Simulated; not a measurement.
# CH₄+ (doublet): one geometry, many settings at distance C1–H4 = 1.120 Å

Aim: run CH₄+ (doublet) at one geometry under a spread of methods and options, and see what each costs and gives.

Method: the settings change from run to run; program: unnamed code, Gaussian basis.

19 further runs of the same task are left out: 16 that didn't finish, 3 set aside as unsound or not needed. Runs told in other sessions of the task aren't counted.

## Step 1: The geometry

The geometry derives from a PBE0/def2-TZVP stationary point (not a proven minimum). One bond is set to the value named and the two fragments are kept rigid.

5 atoms, charge 1, spin multiplicity 2.

Atoms are counted from 1 here; the program's logs count them from 0.

Bond lengths: C1–H2 1.120 Å, C1–H3 1.120 Å, C1–H4 1.120 Å, C1–H5 1.120 Å. Angles: H2–C1–H3 96.2°, H2–C1–H4 96.2°, H2–C1–H5 141.6°, H3–C1–H4 141.6°, H3–C1–H5 96.2°, H4–C1–H5 96.2°.

Coordinates:

```xyz
5

C     0.0000    0.0000    0.0000
H     0.3646    0.7500    0.7480
H    -0.3742   -0.7450    0.7482
H    -0.3622    0.7462   -0.7529
H     0.3718   -0.7512   -0.7433
```

## Step 2: MP2 on UHF/6-31G

The input, in.yaml:

```yaml
crystal:
  periodic: [false, false, false]
  atoms:
    - {symbol: C, position_ang: [0.000000, 0.000000, 0.000000]}
    - {symbol: H, position_ang: [0.364650, 0.749992, 0.747980]}
    - {symbol: H, position_ang: [-0.374199, -0.745045, 0.748208]}
    - {symbol: H, position_ang: [-0.362222, 0.746225, -0.752912]}
    - {symbol: H, position_ang: [0.371770, -0.751172, -0.743276]}
basis:
  gaussian: {orbitals: 6-31G}
total_charge: 1
magnetization: {spin_polarized: true, initial_magnetization: 1}
correlation: {method: mp2, electrons: outside_noble_gas}
output: {forces: true}
```

Launch:

```bash
$ dft run in.yaml --threads 1 --pin off --events-out ev --progress --plain --max-ram 2393MiB
```

What it wrote:

```text
Functional definition: HF
  name "HF"
  cite "Fock, Z. Phys. 61, 126 (1930) doi:10.1007/BF01340294"
  parent pbe
  exchange = exact_x
  correlation = 0
255 factors; integrals over basis functions are off by at most 2.4e-4 eV
mean field evaluation 1: about -1080.3664 eV, gradient 1.4e1 eV
mean field evaluation 2: about -1080.3641 eV, gradient 1.4e1 eV
mean field evaluation 4: about -1081.2653 eV, gradient 6.2e-1 eV
mean field evaluation 8: about -1081.2697 eV, gradient 2.9e-6 eV
mean field -1081.26969400 eV, -39.7359283434 hartree, gradient 3.4e-6 eV, S^2 0.751685; 0 other end points of the search recorded, 0 dependent functions left out
1 core orbitals not correlated: weight in the atoms' cores, before any rotation towards them, 1.000 or more for the frozen orbitals, at most 0.000 for the correlated occupied ones
reference -1081.26969400 eV, -39.7359283434 hartree; 4, 3 occupied and 12, 13 virtual orbitals, 255 factors
second order -2.23113650 eV of doubles, -0.00000000 eV of singles
the calculation of the forces begins
Total energy: -1083.50083050 eV, -39.8179210976 hartree
Atom 0 at     0.000000     0.000000     0.000000 Å, force    -0.000010     0.000000    -0.000000 eV/Å
Atom 1 at     0.364650     0.749992     0.747980 Å, force     0.103606     0.056390     0.056847 eV/Å
Atom 2 at    -0.374199    -0.745045     0.748208 Å, force    -0.104321    -0.056010     0.055884 eV/Å
Atom 3 at    -0.362222     0.746225    -0.752912 Å, force    -0.103418     0.056342    -0.057211 eV/Å
Atom 4 at     0.371770    -0.751172    -0.743276 Å, force     0.104143    -0.056723    -0.055520 eV/Å
Dipole moment:    -0.000000     0.000000    -0.000000 e Å
```

It took 0.15 s on 1 thread of Arm Neoverse V1, shared host.

From the report: ⟨S²⟩ of the determinant 0.752 (pure doublet: 0.75).

## Step 3: CISD/6-31G

in.yaml: that of step 2 with these lines changed.

```diff
@@ -11,4 +11,4 @@
 total_charge: 1
-magnetization: {spin_polarized: true, initial_magnetization: 1}
-correlation: {method: mp2, electrons: outside_noble_gas}
-output: {forces: true}
+magnetization: {spin_polarized: false, initial_magnetization: 1}
+correlation: {active_space: {ras: {orbitals: [3, 1, 12], electrons: 7, max_holes: 2, max_particles: 2}, fixed_orbitals: true}}
+accuracy: high
```

The command is unchanged.

What it wrote:

```text
Functional definition: HF
  name "HF"
  cite "Fock, Z. Phys. 61, 126 (1930) doi:10.1007/BF01340294"
  parent pbe
  exchange = exact_x
  correlation = 0
406 factors; integrals over basis functions are off by at most 1.8e-9 eV
mean field evaluation 1: about -1080.3711 eV, gradient 1.9e1 eV
mean field evaluation 2: about -1080.3688 eV, gradient 1.9e1 eV
mean field evaluation 4: about -1081.2461 eV, gradient 8.0e-1 eV
mean field evaluation 8: about -1081.2476 eV, gradient 1.2e-7 eV
mean field -1081.24756420 eV, -39.7351150883 hartree, gradient 8.1e-9 eV, S^2 0.750000; 0 other end points of the search recorded, 0 dependent functions left out
reference -1081.24756420 eV, -39.7351150883 hartree; 5, 4 occupied and 12, 13 virtual orbitals, 406 factors
state -1083.95264450 eV, -39.8345249558 hartree
Total energy: -1083.95264450 eV, -39.8345249558 hartree
```

Wall time 0.45 s (1 thread of Arm Neoverse V1, shared host).

From the report: 938 determinants.

## Step 4: MRCISD+Q(5,3)/6-31G*

in.yaml: that of step 3 with these lines changed.

```diff
@@ -9,6 +9,7 @@
 basis:
-  gaussian: {orbitals: 6-31G}
+  gaussian: {orbitals: "6-31G*", point_charges: [{charge: 1.00, position_ang: [3.944, -0.304, 0.381]}]}
 total_charge: 1
 magnetization: {spin_polarized: false, initial_magnetization: 1}
-correlation: {active_space: {ras: {orbitals: [3, 1, 12], electrons: 7, max_holes: 2, max_particles: 2}, fixed_orbitals: true}}
+hamiltonian: {pseudopotentials: {relativity: none}}
+correlation: {method: fic_mrcisd_q, electrons: outside_noble_gas, active_space: {window: {electrons: 5, orbitals: 3}}}
 accuracy: high
```

The command is unchanged.

What it wrote (excerpt; [...] marks lines left out):

```text
Functional definition: HF
  name "HF"
  cite "Fock, Z. Phys. 61, 126 (1930) doi:10.1007/BF01340294"
  parent pbe
[...]
491 factors; integrals over basis functions are off by at most 1.7e-9 eV
[...]
mean field -1078.11125969 eV, -39.6198580235 hartree, gradient 2.9e-8 eV, S^2 0.750000; 0 other end points of the search recorded, 0 dependent functions left out
reference -1078.11125969 eV, -39.6198580235 hartree; 5, 4 occupied and 18, 19 virtual orbitals, 491 factors
state -1078.11125969 eV, -39.6198580235 hartree
contracted CI cycle   1: correlation 0.00000000 eV, 0.0000000000 hartree, residual 1.74e1 eV
contracted CI cycle   2: correlation -3.65923189 eV, -0.1344742915 hartree, residual 2.56e0 eV
contracted CI cycle   3: correlation -3.76330548 eV, -0.1382989256 hartree, residual 6.50e-1 eV
contracted CI cycle   4: correlation -3.77043063 eV, -0.1385607700 hartree, residual 1.51e-1 eV
contracted CI cycle   5: correlation -3.77078873 eV, -0.1385739297 hartree, residual 3.13e-2 eV
contracted CI cycle   6: correlation -3.77080581 eV, -0.1385745577 hartree, residual 7.24e-3 eV
contracted CI cycle   7: correlation -3.77080664 eV, -0.1385745879 hartree, residual 1.59e-3 eV
contracted CI cycle   8: correlation -3.77080668 eV, -0.1385745896 hartree, residual 4.14e-4 eV
contracted CI cycle   9: correlation -3.77080668 eV, -0.1385745897 hartree, residual 1.10e-4 eV
contracted CI cycle  10: correlation -3.77080668 eV, -0.1385745897 hartree, residual 2.76e-5 eV
contracted CI cycle  11: correlation -3.77080668 eV, -0.1385745897 hartree, residual 6.03e-6 eV
contracted CI cycle  12: correlation -3.77080668 eV, -0.1385745897 hartree, residual 1.22e-6 eV
state -1078.11125969 eV, -39.6198580235 hartree; corrected -1082.09605014 eV, -39.7662963715 hartree
WARN: 2 active orbitals are nearly empty or full. The corrections depend on them more than the energy does, and are more stable in an active space without them
Total energy: -1082.09605014 eV, -39.7662963715 hartree
```

Run time: 0.33 s. Hardware: 1 thread of Arm Neoverse V1, shared host.

From the report: 3 determinants; active occupations 2.00, 2.00, 1.00. The report marks this result as in doubt.

## Step 5: MP2 on ROHF/6-31G

The input, in.yaml:

```yaml
crystal:
  periodic: [false, false, false]
  atoms:
    - {symbol: C, position_ang: [0.000000, 0.000000, 0.000000]}
    - {symbol: H, position_ang: [0.364650, 0.749992, 0.747980]}
    - {symbol: H, position_ang: [-0.374199, -0.745045, 0.748208]}
    - {symbol: H, position_ang: [-0.362222, 0.746225, -0.752912]}
    - {symbol: H, position_ang: [0.371770, -0.751172, -0.743276]}
basis:
  gaussian: {orbitals: 6-31G}
total_charge: 1
magnetization: {spin_polarized: false, initial_magnetization: 1}
correlation: {method: mp2, electrons: all}
scf: {lower_state_search: full}
output: {forces: true}
```

Launched as before.

What it wrote (excerpt; [...] marks lines left out):

```text
Functional definition: HF
  name "HF"
  cite "Fock, Z. Phys. 61, 126 (1930) doi:10.1007/BF01340294"
  parent pbe
[...]
255 factors; integrals over basis functions are off by at most 2.4e-4 eV
[...]
mean field -1081.24755123 eV, -39.7351146118 hartree, gradient 3.3e-6 eV, S^2 0.750000; 3 other end points of the search recorded, 0 dependent functions left out
reference -1081.24755123 eV, -39.7351146118 hartree; 5, 4 occupied and 12, 13 virtual orbitals, 255 factors
second order -2.27426287 eV of doubles, -0.01557672 eV of singles
[...]
Total energy: -1083.53739082 eV, -39.8192646645 hartree
Atom 0 at     0.000000     0.000000     0.000000 Å, force    -0.000010     0.000000    -0.000000 eV/Å
Atom 1 at     0.364650     0.749992     0.747980 Å, force     0.107616     0.053418     0.053926 eV/Å
Atom 2 at    -0.374199    -0.745045     0.748208 Å, force    -0.108293    -0.053057     0.052893 eV/Å
Atom 3 at    -0.362222     0.746225    -0.752912 Å, force    -0.107438     0.053403    -0.054271 eV/Å
Atom 4 at     0.371770    -0.751172    -0.743276 Å, force     0.108124    -0.053764    -0.052548 eV/Å
Dipole moment:    -0.000000     0.000000    -0.000000 e Å
```

It took 0.18 s on 1 thread of Arm Neoverse V1, shared host.

## Step 6: CCSD on UHF/6-31G

in.yaml: that of step 5 with these lines changed.

```diff
@@ -11,5 +11,4 @@
 total_charge: 1
-magnetization: {spin_polarized: false, initial_magnetization: 1}
-correlation: {method: mp2, electrons: all}
-scf: {lower_state_search: full}
-output: {forces: true}
+magnetization: {spin_polarized: true, initial_magnetization: 1}
+hamiltonian: {pseudopotentials: {relativity: scalar}}
+correlation: {method: ccsd, electrons: outside_noble_gas, diis_vectors: 1}
```

Same command.

What it wrote (excerpt; [...] marks lines left out):

```text
Functional definition: HF
  name "HF"
  cite "Fock, Z. Phys. 61, 126 (1930) doi:10.1007/BF01340294"
  parent pbe
[...]
255 factors; integrals over basis functions are off by at most 2.4e-4 eV
[...]
mean field -1081.65499223 eV, -39.7500877923 hartree, gradient 3.4e-6 eV, S^2 0.751685; 1 other end points of the search recorded, 0 dependent functions left out
1 core orbitals not correlated: weight in the atoms' cores, before any rotation towards them, 1.000 or more for the frozen orbitals, at most 0.000 for the correlated occupied ones
reference -1081.65499223 eV, -39.7500877923 hartree; 4, 3 occupied and 12, 13 virtual orbitals, 255 factors
second order -2.23130163 eV of doubles, -0.00000000 eV of singles
cycle   1  -2.60312127 eV  change   -3.7e-1 eV  update   4.1e-2
[...]
cycle  10  -2.76554663 eV  change    5.6e-6 eV  update   7.4e-6
Total energy: -1084.42053886 eV, -39.8517197564 hartree
Relativity: scalar
```

Run time: 0.21 s. Hardware: 1 thread of Arm Neoverse V1, shared host.

From the report: ⟨S²⟩ of the determinant 0.752 (pure doublet: 0.75); correlation -2.7655 eV; T1 0.006; largest double amplitude 0.04.

## Step 7: CASCI(5,7)/STO-3G

in.yaml: that of step 6 with these lines changed.

```diff
@@ -9,6 +9,7 @@
 basis:
-  gaussian: {orbitals: 6-31G}
+  gaussian: {orbitals: STO-3G}
 total_charge: 1
-magnetization: {spin_polarized: true, initial_magnetization: 1}
-hamiltonian: {pseudopotentials: {relativity: scalar}}
-correlation: {method: ccsd, electrons: outside_noble_gas, diis_vectors: 1}
+magnetization: {spin_polarized: false, initial_magnetization: 1}
+correlation: {active_space: {window: {electrons: 5, orbitals: 7}, fixed_orbitals: true}}
+scf: {lower_state_search: off}
+output: {forces: true}
```

Same command.

What it wrote (excerpt; [...] marks lines left out):

```text
Functional definition: HF
  name "HF"
  cite "Fock, Z. Phys. 61, 126 (1930) doi:10.1007/BF01340294"
  parent pbe
[...]
114 factors; integrals over basis functions are off by at most 3.7e-5 eV
[...]
mean field -1069.18535143 eV, -39.2918369453 hartree, gradient 2.5e-6 eV, S^2 0.750000; 0 other end points of the search recorded, 0 dependent functions left out
reference -1069.18535143 eV, -39.2918369453 hartree; 5, 4 occupied and 4, 5 virtual orbitals, 114 factors
state -1070.31009767 eV, -39.3331706070 hartree
[...]
Total energy: -1070.31009767 eV, -39.3331706070 hartree
Atom 0 at     0.000000     0.000000     0.000000 Å, force    -0.000011     0.000000    -0.000000 eV/Å
Atom 1 at     0.364650     0.749992     0.747980 Å, force     0.611807     0.657457     0.658025 eV/Å
Atom 2 at    -0.374199    -0.745045     0.748208 Å, force    -0.620177    -0.653108     0.654486 eV/Å
Atom 3 at    -0.362222     0.746225    -0.752912 Å, force    -0.609671     0.655078    -0.662341 eV/Å
Atom 4 at     0.371770    -0.751172    -0.743276 Å, force     0.618053    -0.659428    -0.650169 eV/Å
Dipole moment:    -0.000000     0.000000    -0.000000 e Å
Checks for a lower state left out: starts, cluster_reference, orbital_swaps, neighbouring_geometries, increment
```

Wall time 0.09 s (1 thread of Arm Neoverse V1, shared host).

From the report: 179 determinants; active occupations 1.98, 1.98, 1.00, 0.02, 0.01, 0.01, 0.01.

## Step 8: MRCISD+Q(relaxed)(5,3)/6-31G

in.yaml: that of step 7 with these lines changed.

```diff
@@ -9,7 +9,5 @@
 basis:
-  gaussian: {orbitals: STO-3G}
+  gaussian: {orbitals: 6-31G}
 total_charge: 1
 magnetization: {spin_polarized: false, initial_magnetization: 1}
-correlation: {active_space: {window: {electrons: 5, orbitals: 7}, fixed_orbitals: true}}
-scf: {lower_state_search: off}
-output: {forces: true}
+correlation: {method: fic_mrcisd_q_relaxed, electrons: valence, active_space: {window: {electrons: 5, orbitals: 3}, states: [{multiplicity: 2, weights: [1, 0.5, 1]}]}}
```

Launched as before.

What it wrote (excerpt; [...] marks lines left out):

```text
Functional definition: HF
  name "HF"
  cite "Fock, Z. Phys. 61, 126 (1930) doi:10.1007/BF01340294"
  parent pbe
[...]
386 factors; integrals over basis functions are off by at most 7.9e-8 eV
[...]
mean field -1081.24756420 eV, -39.7351150885 hartree, gradient 3.4e-6 eV, S^2 0.750000; 0 other end points of the search recorded, 0 dependent functions left out
reference -1081.24756420 eV, -39.7351150885 hartree; 5, 4 occupied and 12, 13 virtual orbitals, 386 factors
state -1081.23535637 eV, -39.7346664588 hartree
state -1076.68100505 eV, -39.5672971350 hartree
state -1076.68100044 eV, -39.5672969656 hartree
contracted CI cycle   1: correlation 0.00000000 eV, 0.0000000000 hartree, residual 1.32e1 eV
contracted CI cycle   2: correlation -2.61630354 eV, -0.0961473815 hartree, residual 2.07e0 eV
contracted CI cycle   3: correlation -2.70770326 eV, -0.0995062596 hartree, residual 4.74e-1 eV
[...]
contracted CI cycle   3: correlation -3.03080794 eV, -0.1113801373 hartree, residual 6.00e-1 eV
contracted CI cycle   4: correlation -3.03889774 eV, -0.1116774319 hartree, residual 1.68e-1 eV
contracted CI cycle   5: correlation -3.03952918 eV, -0.1117006371 hartree, residual 5.62e-2 eV
contracted CI cycle   6: correlation -3.03959271 eV, -0.1117029718 hartree, residual 1.41e-2 eV
contracted CI cycle   7: correlation -3.03959672 eV, -0.1117031191 hartree, residual 3.50e-3 eV
contracted CI cycle   8: correlation -3.03959697 eV, -0.1117031283 hartree, residual 7.81e-4 eV
state -1076.68100505 eV, -39.5672971350 hartree; corrected -1079.91810867 eV, -39.6862584989 hartree
state -1076.68100044 eV, -39.5672969656 hartree; corrected -1079.91810406 eV, -39.6862583294 hartree
an earlier search ended where averaged states of different weights were degenerate, so these states were given the mean of their weights and the orbitals were optimised with it
Total energy: -1081.58352209 eV, -39.7474613130 hartree
```

Wall time 0.51 s (1 thread of Arm Neoverse V1, shared host).

From the report: 1 determinant; active occupations (of the averaged states) 1.70, 1.70, 1.60.

## Step 9: HF (UHF)/def2-SVPD

The input, in.yaml:

```yaml
crystal:
  periodic: [false, false, false]
  atoms:
    - {symbol: C, position_ang: [0.000000, 0.000000, 0.000000]}
    - {symbol: H, position_ang: [0.364650, 0.749992, 0.747980]}
    - {symbol: H, position_ang: [-0.374199, -0.745045, 0.748208]}
    - {symbol: H, position_ang: [-0.362222, 0.746225, -0.752912]}
    - {symbol: H, position_ang: [0.371770, -0.751172, -0.743276]}
basis:
  gaussian: {orbitals: def2-SVPD}
total_charge: 1
magnetization: {spin_polarized: true, initial_magnetization: 1}
hamiltonian: {xc: hf}
scf: {lower_state_search: off}
output: {forces: true, orbitals: {seedname: orbitals}}
```

The command is unchanged.

What it wrote (excerpt; [...] marks lines left out):

```text
Functional definition: HF
  name "HF"
  cite "Fock, Z. Phys. 61, 126 (1930) doi:10.1007/BF01340294"
  parent pbe
[...]
518 factors; integrals over basis functions are off by at most 1.0e-3 eV
[...]
mean field -1081.11148960 eV, -39.7301144391 hartree, gradient 6.4e-7 eV, S^2 0.757181; 0 other end points of the search recorded, 0 dependent functions left out
[...]
reference -1081.11148960 eV, -39.7301144391 hartree; 5, 4 occupied and 47, 48 virtual orbitals, 518 factors
Total energy: -1081.11148960 eV, -39.7301144391 hartree
Atom 0 at     0.000000     0.000000     0.000000 Å, force    -0.000010     0.000000    -0.000000 eV/Å
Atom 1 at     0.364650     0.749992     0.747980 Å, force     0.043130    -0.080956    -0.080081 eV/Å
Atom 2 at    -0.374199    -0.745045     0.748208 Å, force    -0.042096     0.080431    -0.081166 eV/Å
Atom 3 at    -0.362222     0.746225    -0.752912 Å, force    -0.043387    -0.080294     0.080620 eV/Å
Atom 4 at     0.371770    -0.751172    -0.743276 Å, force     0.042363     0.080819     0.080627 eV/Å
Dipole moment:    -0.000000     0.000000    -0.000000 e Å
Checks for a lower state left out: stability, starts, cluster_reference, orbital_swaps, neighbouring_geometries, increment
```

Wall time 0.27 s (1 thread of Arm Neoverse V1, shared host).

From the report: ⟨S²⟩ of the determinant 0.757 (pure doublet: 0.75).

## Step 10: CCSD on UHF/6-31++G**

in.yaml: that of step 9 with these lines changed.

```diff
@@ -9,7 +9,6 @@
 basis:
-  gaussian: {orbitals: def2-SVPD}
+  gaussian: {orbitals: "6-31++G**", point_charges: [{charge: 0.50, position_ang: [3.701, 0.780, -0.830]}]}
 total_charge: 1
 magnetization: {spin_polarized: true, initial_magnetization: 1}
-hamiltonian: {xc: hf}
-scf: {lower_state_search: off}
-output: {forces: true, orbitals: {seedname: orbitals}}
+correlation: {method: ccsd, electrons: all}
+accuracy: high
```

Launched as before.

What it wrote (excerpt; [...] marks lines left out):

```text
Functional definition: HF
  name "HF"
  cite "Fock, Z. Phys. 61, 126 (1930) doi:10.1007/BF01340294"
  parent pbe
[...]
924 factors; integrals over basis functions are off by at most 2.8e-9 eV
[...]
mean field -1080.15388459 eV, -39.6949231039 hartree, gradient 2.2e-8 eV, S^2 0.755158; 1 other end points of the search recorded, 0 dependent functions left out
reference -1080.15388459 eV, -39.6949231039 hartree; 5, 4 occupied and 38, 39 virtual orbitals, 924 factors
second order -3.87943880 eV of doubles, -0.00000000 eV of singles
cycle   1  -4.31871036 eV  change   -4.4e-1 eV  update   4.0e-2
[...]
cycle  21  -4.47072340 eV  change  -2.4e-11 eV  update  5.1e-10
Total energy: -1084.62460798 eV, -39.8592191585 hartree
```

It took 1.9 s on 1 thread of Arm Neoverse V1, shared host.

From the report: ⟨S²⟩ of the determinant 0.755 (pure doublet: 0.75); correlation -4.4707 eV; T1 0.007; largest double amplitude 0.03.

## Step 11: All runs side by side

Where basis and cores are those of an earlier FCI/6-31G run (-1084.0868 eV), and the records show the same count of frozen orbitals and kind of state, the miss against it is given; a blank cell means that this couldn't be shown. † marks a result that the program doubts.

```csv
level,correlated,functions,energy (eV),from FCI (meV),time
MP2 on UHF/6-31G,outside noble gas,17,-1083.5008,586.0,0.15 s
CISD/6-31G,outside noble gas,17,-1083.9526,134.2,0.45 s
"MRCISD+Q(5,3)/6-31G* (beside a point charge) †",outside noble gas,23,-1082.0961,,0.33 s
MP2 on ROHF/6-31G,all,17,-1083.5374,,0.18 s
CCSD on UHF/6-31G (relativity set),outside noble gas,17,-1084.4205,,0.21 s
"CASCI(5,7)/STO-3G",,9,-1070.3101,,0.09 s
"MRCISD+Q(relaxed)(5,3)/6-31G (mean of several states)",valence,17,-1081.5835,,0.51 s
HF (UHF)/def2-SVPD,,52,-1081.1115,,0.27 s
CCSD on UHF/6-31++G** (beside a point charge),all,43,-1084.6246,,1.9 s
```

## Step 12: What came out

| quantity | value |
| --- | --- |
| runs | 9 |
| quickest | CASCI(5,7)/STO-3G, 0.09 s |
| slowest | CCSD on UHF/6-31++G** (beside a point charge), 1.9 s |

In words: Total energies in different bases, with other cores or another treatment of relativity can't be set against each other. CCSD on UHF/6-31++G** (beside a point charge) took 21 times as long as CASCI(5,7)/STO-3G; the jobs differ in more than the method. Among the correlated runs with a miss given, it spans +134 to +586 meV.
